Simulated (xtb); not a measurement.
xtb input (GFN2-xTB):

```bash
xtb mol.xyz --gfn 2 --ohess tight --chrg 1 --uhf 1
```
mol.xyz:
```
4

O     -0.02000229     0.03439139     1.24155116
C      0.02865149     0.02600793    -0.01682968
H     -0.01357649     0.92539499    -0.63573500
H     -0.02725945    -0.91412971    -0.60982221
```

Output:

```
-----------------------------------------------------------
     |                   =====================                   |
     |                           x T B                           |
     |                   =====================                   |
     |                         S. Grimme                         |
     |          Mulliken Center for Theoretical Chemistry        |
     |                    University of Bonn                     |
      -----------------------------------------------------------

   xtb is free software: you can redistribute it and/or modify it under
   the terms of the GNU Lesser General Public License as published by
   the Free Software Foundation, either version 3 of the License, or
   (at your option) any later version.

   xtb is distributed in the hope that it will be useful,
   but WITHOUT ANY WARRANTY; without even the implied warranty of
   MERCHANTABILITY or FITNESS FOR A PARTICULAR PURPOSE.  See the
   GNU Lesser General Public License for more details.

   Cite this work as:
   * C. Bannwarth, E. Caldeweyher, S. Ehlert, A. Hansen, P. Pracht,
     J. Seibert, S. Spicher, S. Grimme, WIREs Comput. Mol. Sci., 2020, 11,
     e01493. DOI: 10.1002/wcms.1493

   for GFN2-xTB:
   * C. Bannwarth, S. Ehlert and S. Grimme., J. Chem. Theory Comput., 2019,
     15, 1652-1671. DOI: 10.1021/acs.jctc.8b01176
   for GFN1-xTB:
   * S. Grimme, C. Bannwarth, P. Shushkov, J. Chem. Theory Comput., 2017,
     13, 1989-2009. DOI: 10.1021/acs.jctc.7b00118
   for GFN0-xTB:
   * P. Pracht, E. Caldeweyher, S. Ehlert, S. Grimme, ChemRxiv, 2019, preprint.
     DOI: 10.26434/chemrxiv.8326202.v1
   for GFN-FF:
   * S. Spicher and S. Grimme, Angew. Chem. Int. Ed., 2020, 59, 15665-15673.
     DOI: 10.1002/anie.202004239

   for ALPB and GBSA implicit solvation:
   * S. Ehlert, M. Stahn, S. Spicher, S. Grimme, J. Chem. Theory Comput.,
     2021, 17, 4250-4261. DOI: 10.1021/acs.jctc.1c00471

   for ddCOSMO and CPCM-X implicit solvation:
   * M. Stahn, S. Ehlert, S. Grimme, J. Phys. Chem. A,
     2023, XX, XXXX-XXXX. DOI: 10.1021/acs.jpca.3c04382

   for DFT-D4:
   * E. Caldeweyher, C. Bannwarth and S. Grimme, J. Chem. Phys., 2017,
     147, 034112. DOI: 10.1063/1.4993215
   * E. Caldeweyher, S. Ehlert, A. Hansen, H. Neugebauer, S. Spicher,
     C. Bannwarth and S. Grimme, J. Chem. Phys., 2019, 150, 154122.
     DOI: 10.1063/1.5090222
   * E. Caldeweyher, J.-M. Mewes, S. Ehlert and S. Grimme, Phys. Chem. Chem. Phys.
     2020, 22, 8499-8512. DOI: 10.1039/D0CP00502A

   for sTDA-xTB:
   * S. Grimme and C. Bannwarth, J. Chem. Phys., 2016, 145, 054103.
     DOI: 10.1063/1.4959605

   in the mass-spec context:
   * V. Asgeirsson, C. Bauer and S. Grimme, Chem. Sci., 2017, 8, 4879.
[...]
 q only:       -0.016       0.028      -0.408
   full:       -0.016       0.025      -0.584       1.485
molecular quadrupole (traceless):
                xx          xy          yy          xz          yz          zz
Molecule has the following symmetry elements: (C2) 2*(sigma)
It seems to be the C2v point group
 q only:       -1.805       0.021       1.023       0.013      -0.024       0.782
  q+dip:       -2.366       0.032       1.971       0.017      -0.053       0.395
   full:       -1.215       0.022       1.766       0.014      -0.065      -0.552

           -------------------------------------------------
          |                Geometry Summary                 |
           -------------------------------------------------

      molecular mass/u    :       30.0260223
   center of mass at/Å    :       -0.0071763       0.0272821       0.6184243
  moments of inertia/u·Å² :        0.1652732E+01   0.1247544E+02   0.1412817E+02
rotational constants/cm⁻¹ :        0.1019986E+02   0.1351265E+01   0.1193193E+01

 * 1 selected distances

     #   Z          #   Z                                           value/Å
     1   8 O        2   6 C                                       1.1495989 (max)

 * 1 distinct bonds (by element types)

   Z      Z             #   av. dist./Å        max./Å        min./Å
   6 C    8 O           1     1.1495989     1.1495989     1.1495989

           -------------------------------------------------
          |               Frequency Printout                |
           -------------------------------------------------
 projected vibrational frequencies (cm⁻¹)
eigval :       -0.00    -0.00    -0.00     0.00     0.00     0.00
eigval :      815.53   968.74  1158.59  1989.93  2366.67  2532.30
 reduced masses (amu)
   1: 10.22   2: 12.27   3: 15.74   4: 11.78   5:  3.39   6:  8.54   7:  5.02   8:  4.67
   9:  1.58  10: 13.01  11:  1.82  12:  2.04
 IR intensities (km·mol⁻¹)
   1: 43.12   2: 42.98   3:  0.10   4: 41.81   5: 20.32   6: 75.58   7: 42.82   8:120.21
   9:134.34  10: 45.08  11:267.03  12: 69.31
 Raman intensities (Ä⁴*amu⁻¹)
   1:  0.00   2:  0.00   3:  0.00   4:  0.00   5:  0.00   6:  0.00   7:  0.00   8:  0.00
   9:  0.00  10:  0.00  11:  0.00  12:  0.00
 output can be read by thermo (or use thermo option).
 writing <g98.out> molden fake output.
 recommended (thermochemical) frequency scaling factor: 1.0
           -------------------------------------------------
          |             Thermodynamic Functions             |
           -------------------------------------------------

c2v symmetry found (for desy threshold:  0.10E+00) used in thermo

          ...................................................
          :                      SETUP                      :
          :.................................................:
          :  # frequencies                           6      :
          :  # imaginary freq.                       0      :
          :  linear?                             false      :
          :  only rotor calc.                    false      :
          :  symmetry                              c2v      :
          :  rotational number                       2      :
          :  scaling factor                  1.0000000      :
          :  rotor cutoff                   50.0000000 cm⁻¹ :
          :  imag. cutoff                  -20.0000000 cm⁻¹ :
          :.................................................:

    mode    ω/cm⁻¹     T·S(HO)/kcal·mol⁻¹    T·S(FR)/kcal·mol⁻¹   T·S(vib)
   ------------------------------------------------------------------------
   ------------------------------------------------------------------------

   temp. (K)  partition function   enthalpy   heat capacity  entropy
                                   cal/mol     cal/K/mol   cal/K/mol   J/K/mol
 298.15  VIB   1.03                   85.440      1.288      0.352
         ROT   652.                  888.752      2.981     15.858
         INT   674.                  974.192      4.269     16.210
         TR   0.159E+27             1481.254      4.968     36.115
         TOT                        2455.4462     9.2375    52.3255   218.9301

       T/K    H(0)-H(T)+PV         H(T)/Eh          T*S/Eh         G(T)/Eh
   ------------------------------------------------------------------------
    298.15    0.391300E-02    0.263114E-01    0.248616E-01    0.144986E-02
Note: The following floating-point exceptions are signalling: IEEE_DENORMAL
normal termination of xtb
   ------------------------------------------------------------------------

         :::::::::::::::::::::::::::::::::::::::::::::::::::::
         ::                  THERMODYNAMIC                  ::
         :::::::::::::::::::::::::::::::::::::::::::::::::::::
         :: total free energy          -6.594639901498 Eh   ::
         ::.................................................::
         :: total energy               -6.596089758016 Eh   ::
         :: zero point energy           0.022398408554 Eh   ::
         :: G(RRHO) w/o ZPVE           -0.020948552035 Eh   ::
         :: G(RRHO) contrib.            0.001449856518 Eh   ::
         :::::::::::::::::::::::::::::::::::::::::::::::::::::

optimized geometry written to: xtbopt.xyz

           -------------------------------------------------
          | TOTAL ENERGY               -6.596089758016 Eh   |
          | TOTAL ENTHALPY             -6.569778346890 Eh   |
          | TOTAL FREE ENERGY          -6.594639901498 Eh   |
          | GRADIENT NORM               0.000063186494 Eh/α |
          | HOMO-LUMO GAP               3.398309999103 eV   |
           -------------------------------------------------

------------------------------------------------------------------------
------------------------------------------------------------------------
 total:
 SCF:
 ANC optimizer:
 analytical hessian:
```
